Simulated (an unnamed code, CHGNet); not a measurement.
**Equilibrium lattice constant a of zinc-blende GaP: levels of theory against measurement**

Reference value: 5.439 Å (measured, static lattice: zero-point anharmonic expansion removed; as tabulated in Mejia-Rodriguez and Trickey (2018), arXiv:1807.09216).

**Question.** What do CHGNet 0.3.0, PBE, PBEsol-D3(BJ), r²SCAN, PBE0 give, and how far is each from the reference?

**Answer.** 
```
level (code)            value (Å)  error (%)
----------------------  ---------  ---------
CHGNet 0.3.0                5.502      +1.16
PBE (unnamed code)                5.506      +1.23
PBEsol-D3(BJ) (unnamed code)      5.391      -0.88
r²SCAN (unnamed code)             5.451      +0.22
PBE0 (unnamed code)               5.460      +0.39
```

Of the ranked levels r²SCAN (+0.22 %) comes nearest. Once the reference is moved by up to 0.10 % (a margin picked here for doubts on the reference and the settings) and values within 0.10 % count as equal, the farthest can be PBE (+1.23 %) or CHGNet 0.3.0 (+1.16 %). Within 2 %: CHGNet 0.3.0, PBE, PBEsol-D3(BJ), r²SCAN, PBE0.

Cutoffs and k meshes differ between the levels. The unnamed code's density-functional and Hartree–Fock values are scalar-relativistic unless marked +SOC, with PAW data made under PBE.

Machine-learned potentials (CHGNet 0.3.0) are trained on DFT data: a solid inside that data is no test of them.

Differences are worked out from the printed values.

The unnamed code is a first-principles code.
